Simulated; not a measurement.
# AlH3Cl (doublet): correlated methods under varied settings at distance Al1–H4 along a hydrogen transfer = 1.936 Å

What do other methods and options give for AlH3Cl (doublet) at this geometry, and how long do they take?

Computed with an electronic-structure code, Gaussian basis. Level: the settings change from run to run.

13 further runs of the same task are left out: 9 for a known fault of the program, 4 that didn't finish.

## Step 1: What is computed

The geometry derives from fragments relaxed apart (PBE0/def2-TZVP) and kept rigid, so it is no stationary point. A hydrogen atom is moved between rigid fragments.

5 atoms, charge 0, spin multiplicity 2.

Atoms are counted from 1 here; the program's logs count them from 0.

Bond lengths: Al1–H2 1.586 Å, Al1–H3 1.586 Å, Al1–H4 1.936 Å, H4–Cl5 1.408 Å. Angles: H2–Al1–H3 120.0°, H2–Al1–H4 120.0°, H3–Al1–H4 120.0°, Al1–H4–Cl5 180.0°.

## Step 2: NEVPT2(5,3)/cc-pVDZ

Contents of in.yaml:

```yaml
crystal:
  periodic: [false, false, false]
  atoms:
    - {symbol: Al, position_ang: [-1.816541, 0.000000, 0.000000]}
    - {symbol: H, position_ang: [-2.609464, 1.373384, 0.000000]}
    - {symbol: H, position_ang: [-2.609464, -1.373384, 0.000000]}
    - {symbol: H, position_ang: [0.119459, 0.000000, 0.000000]}
    - {symbol: Cl, position_ang: [1.527459, 0.000000, 0.000000]}
basis:
  gaussian: {orbitals: cc-pVDZ, point_charges: [{charge: 1.00, position_ang: [4.624, 0.713, -0.030]}]}
magnetization: {spin_polarized: false, initial_magnetization: 1}
correlation: {method: sc_nevpt2, electrons: outside_noble_gas, active_space: {window: {electrons: 5, orbitals: 3}}}
scf: {lower_state_search: off}
```

Started as:

```sh
> dft run in.yaml --threads 1 --pin off --events-out ev --progress --plain --max-ram 2393MiB
```

Output:

```text
Functional definition: HF
  name "HF"
  cite "Fock, Z. Phys. 61, 126 (1930) doi:10.1007/BF01340294"
  parent pbe
  exchange = exact_x
  correlation = 0
these checks for a lower state are left out or cut short: stability, starts, cluster_reference, orbital_swaps, neighbouring_geometries, increment
504 factors; integrals over basis functions are off by at most 1.3e-3 eV
mean field evaluation 1: about -19131.6133 eV, gradient 1.4e1 eV
mean field evaluation 2: about -19131.6145 eV, gradient 1.4e1 eV
mean field evaluation 4: about -19132.7405 eV, gradient 1.3e0 eV
mean field evaluation 8: about -19132.7575 eV, gradient 1.1e-3 eV
mean field -19132.75751723 eV, -703.1158701095 hartree, gradient 1.5e-6 eV, S^2 0.750000; 0 other end points of the search recorded, 0 dependent functions left out
reference -19132.75751723 eV, -703.1158701095 hartree; 17, 16 occupied and 34, 35 virtual orbitals, 504 factors
state -19132.75751723 eV, -703.1158701095 hartree
state -19132.75751723 eV, -703.1158701095 hartree; corrected -19138.43188790 eV, -703.3243993851 hartree
WARN: 2 active orbitals are nearly empty or full. The corrections depend on them more than the energy does, and are more stable in an active space without them
Total energy: -19138.43188790 eV, -703.3243993851 hartree
Checks for a lower state left out: stability, starts, cluster_reference, orbital_swaps, neighbouring_geometries, increment
```

Run time: 1 s. Hardware: 1 thread of Arm Neoverse V1, shared host.

From the report: 3 determinants; active occupations 2.00, 2.00, 1.00. The report marks this result as in doubt.

## Step 3: CASCI(9,7)/6-31G

Contents of in.yaml:

```yaml
crystal:
  periodic: [false, false, false]
  atoms:
    - {symbol: Al, position_ang: [-1.816541, 0.000000, 0.000000]}
    - {symbol: H, position_ang: [-2.609464, 1.373384, 0.000000]}
    - {symbol: H, position_ang: [-2.609464, -1.373384, 0.000000]}
    - {symbol: H, position_ang: [0.119459, 0.000000, 0.000000]}
    - {symbol: Cl, position_ang: [1.527459, 0.000000, 0.000000]}
basis:
  gaussian: {orbitals: 6-31G}
magnetization: {spin_polarized: false, initial_magnetization: 1}
correlation: {active_space: {window: {electrons: 9, orbitals: 7}, fixed_orbitals: true}}
```

The command is unchanged.

Output:

```text
Functional definition: HF
  name "HF"
  cite "Fock, Z. Phys. 61, 126 (1930) doi:10.1007/BF01340294"
  parent pbe
  exchange = exact_x
  correlation = 0
374 factors; integrals over basis functions are off by at most 3.2e-4 eV
mean field evaluation 1: about -19129.0053 eV, gradient 1.2e1 eV
mean field evaluation 2: about -19129.0088 eV, gradient 1.2e1 eV
mean field evaluation 4: about -19129.9567 eV, gradient 1.0e0 eV
mean field evaluation 8: about -19129.9657 eV, gradient 3.7e-4 eV
mean field -19129.96571431 eV, -703.0132732446 hartree, gradient 2.2e-6 eV, S^2 0.750000; 0 other end points of the search recorded, 0 dependent functions left out
reference -19129.96571431 eV, -703.0132732446 hartree; 17, 16 occupied and 15, 16 virtual orbitals, 374 factors
state -19130.01456824 eV, -703.0150685932 hartree
Total energy: -19130.01456824 eV, -703.0150685932 hartree
```

It took 0.24 s on 1 thread of Arm Neoverse V1, shared host.

From the report: 186 determinants; active occupations 2.00, 2.00, 2.00, 2.00, 1.00, 0.00, 0.00.

## Step 4: CCSD on UHF/cc-pVDZ

Edit in.yaml of step 3 so:

```diff
@@ -9,4 +9,4 @@
 basis:
-  gaussian: {orbitals: 6-31G}
-magnetization: {spin_polarized: false, initial_magnetization: 1}
-correlation: {active_space: {window: {electrons: 9, orbitals: 7}, fixed_orbitals: true}}
+  gaussian: {orbitals: cc-pVDZ}
+magnetization: {spin_polarized: true, initial_magnetization: 1}
+correlation: {method: ccsd, electrons: outside_noble_gas}
```

Launched as before.

Output:

```text
Functional definition: HF
  name "HF"
  cite "Fock, Z. Phys. 61, 126 (1930) doi:10.1007/BF01340294"
  parent pbe
  exchange = exact_x
  correlation = 0
504 factors; integrals over basis functions are off by at most 1.3e-3 eV
mean field evaluation 1: about -19131.1588 eV, gradient 1.0e1 eV
mean field evaluation 2: about -19131.1601 eV, gradient 1.0e1 eV
mean field evaluation 4: about -19132.2302 eV, gradient 1.4e0 eV
mean field evaluation 8: about -19132.2644 eV, gradient 1.0e-3 eV
mean field evaluation 16: about -19132.2620 eV, gradient 1.8e-1 eV
mean field evaluation 32: about -19129.8650 eV, gradient 5.4e-4 eV
mean field -19132.26440938 eV, -703.0977487300 hartree, gradient 2.9e-6 eV, S^2 0.764975; 1 other end points of the search recorded, 0 dependent functions left out
determinant -19132.26440938 eV, -703.0977487300 hartree, with singles and doubles -19138.94345901 eV, -703.3431992767 hartree
determinant -19129.86500034 eV, -703.0095720741 hartree, with singles and doubles -19136.82726606 eV, -703.2654306202 hartree
10 core orbitals not correlated: weight in the atoms' cores, before any rotation towards them, 1.000 or more for the frozen orbitals, at most 0.000 for the correlated occupied ones
reference -19132.26440938 eV, -703.0977487300 hartree; 7, 6 occupied and 34, 35 virtual orbitals, 504 factors
second order -5.72175660 eV of doubles, -0.00000000 eV of singles
cycle   1  -6.67910346 eV  change   -5.4e-5 eV  update   4.3e-4
cycle   2  -6.67913188 eV  change   -2.8e-5 eV  update   2.7e-4
cycle   3  -6.67913442 eV  change   -2.5e-6 eV  update   1.5e-4
cycle   4  -6.67913480 eV  change   -3.8e-7 eV  update   3.5e-5
cycle   5  -6.67916070 eV  change   -2.6e-5 eV  update   1.4e-5
cycle   6  -6.67917675 eV  change   -1.6e-5 eV  update   3.8e-6
cycle   7  -6.67917875 eV  change   -2.0e-6 eV  update   1.5e-6
Total energy: -19138.94358813 eV, -703.3432040218 hartree
```

Wall time 2.6 s (1 thread of Arm Neoverse V1, shared host).

From the report: ⟨S²⟩ of the determinant 0.765 (pure doublet: 0.75); correlation -6.6792 eV; T1 0.012; largest double amplitude 0.04.

## Step 5: CCSD on UHF/6-31++G**

Edit in.yaml of step 4 so:

```diff
@@ -9,4 +9,5 @@
 basis:
-  gaussian: {orbitals: cc-pVDZ}
+  gaussian: {orbitals: "6-31++G**"}
 magnetization: {spin_polarized: true, initial_magnetization: 1}
-correlation: {method: ccsd, electrons: outside_noble_gas}
+correlation: {method: ccsd, electrons: outside_noble_gas, diis_vectors: 4}
+accuracy: high
```

Same command.

Output:

```text
Functional definition: HF
  name "HF"
  cite "Fock, Z. Phys. 61, 126 (1930) doi:10.1007/BF01340294"
  parent pbe
  exchange = exact_x
  correlation = 0
1181 factors; integrals over basis functions are off by at most 8.8e-9 eV
mean field evaluation 1: about -19130.1645 eV, gradient 1.0e1 eV
mean field evaluation 2: about -19130.1855 eV, gradient 1.0e1 eV
mean field evaluation 4: about -19131.3019 eV, gradient 1.4e0 eV
mean field evaluation 8: about -19131.3398 eV, gradient 1.1e-3 eV
mean field evaluation 16: about -19130.1645 eV, gradient 1.0e1 eV
mean field evaluation 32: about -19128.8318 eV, gradient 2.7e-2 eV
mean field evaluation 64: about -19128.8317 eV, gradient 6.7e-2 eV
mean field -19131.33984381 eV, -703.0637715722 hartree, gradient 2.7e-8 eV, S^2 0.765200; 1 other end points of the search recorded, 0 dependent functions left out
determinant -19131.33984381 eV, -703.0637715722 hartree, with singles and doubles -19137.66169801 eV, -703.2960954289 hartree
determinant -19128.83189865 eV, -702.9716062874 hartree, with singles and doubles -19135.44423803 eV, -703.2146052777 hartree
10 core orbitals not correlated: weight in the atoms' cores, before any rotation towards them, 1.000 or more for the frozen orbitals, at most 0.000 for the correlated occupied ones
reference -19131.33984381 eV, -703.0637715722 hartree; 7, 6 occupied and 47, 48 virtual orbitals, 1181 factors
second order -5.42873963 eV of doubles, -0.00000000 eV of singles
cycle   1  -6.29717832 eV  change   -2.0e-1 eV  update   2.2e-2
cycle   2  -6.30973746 eV  change   -1.3e-2 eV  update   6.6e-3
cycle   3  -6.31399057 eV  change   -4.3e-3 eV  update   2.9e-3
cycle   4  -6.31513071 eV  change   -1.1e-3 eV  update   8.1e-4
cycle   5  -6.31533974 eV  change   -2.1e-4 eV  update   3.3e-4
cycle   6  -6.31543851 eV  change   -9.9e-5 eV  update   1.3e-4
cycle   7  -6.31545094 eV  change   -1.2e-5 eV  update   5.5e-5
cycle   8  -6.31545818 eV  change   -7.2e-6 eV  update   2.2e-5
cycle   9  -6.31546031 eV  change   -2.1e-6 eV  update   9.6e-6
cycle  10  -6.31546153 eV  change   -1.2e-6 eV  update   4.1e-6
cycle  11  -6.31546239 eV  change   -8.6e-7 eV  update   1.7e-6
cycle  12  -6.31546289 eV  change   -5.0e-7 eV  update   7.6e-7
cycle  13  -6.31546307 eV  change   -1.9e-7 eV  update   3.6e-7
cycle  14  -6.31546315 eV  change   -7.9e-8 eV  update   1.7e-7
cycle  15  -6.31546320 eV  change   -4.6e-8 eV  update   8.9e-8
cycle  16  -6.31546319 eV  change    9.5e-9 eV  update   4.7e-8
cycle  17  -6.31546321 eV  change   -2.2e-8 eV  update   2.7e-8
cycle  18  -6.31546317 eV  change    4.4e-8 eV  update   5.4e-8
cycle  19  -6.31546317 eV  change   9.4e-11 eV  update   1.6e-8
cycle  20  -6.31546317 eV  change   7.3e-10 eV  update   5.1e-9
cycle  21  -6.31546317 eV  change   7.8e-10 eV  update   2.0e-9
cycle  22  -6.31546317 eV  change   3.3e-10 eV  update  7.5e-10
Total energy: -19137.65530698 eV, -703.2958605627 hartree
```

Wall time 7.5 s (1 thread of Arm Neoverse V1, shared host); peak memory 0.28 GiB.

From the report: ⟨S²⟩ of the determinant 0.765 (pure doublet: 0.75); correlation -6.3155 eV; T1 0.013; largest double amplitude 0.03.

## Step 6: The runs in one table

Where basis and cores are those of an earlier UCCSDT(Q)/cc-pVDZ run (-19139.0924 eV), and the state is the same kind, the miss against it is given. † marks a result that the program doubts.

```
                                        level         correlated  functions  energy (eV)  from UCCSDT(Q) (meV)    time
NEVPT2(5,3)/cc-pVDZ (beside a point charge) †  outside noble gas         51  -19138.4319                           1 s
                             CASCI(9,7)/6-31G                            32  -19130.0146                        0.24 s
                          CCSD on UHF/cc-pVDZ  outside noble gas         51  -19138.9436                 148.8   2.6 s
                        CCSD on UHF/6-31++G**  outside noble gas         64  -19137.6553                         7.5 s
```

## Step 7: Results

| quantity | value |
| --- | --- |
| runs | 4 |
| quickest | CASCI(9,7)/6-31G, 0.24 s |
| slowest | CCSD on UHF/6-31++G**, 7.5 s |

Total energies in different bases, with other cores or another treatment of relativity can't be set against each other. CCSD on UHF/6-31++G** took 31 times as long as CASCI(9,7)/6-31G; the jobs differ in more than the method.
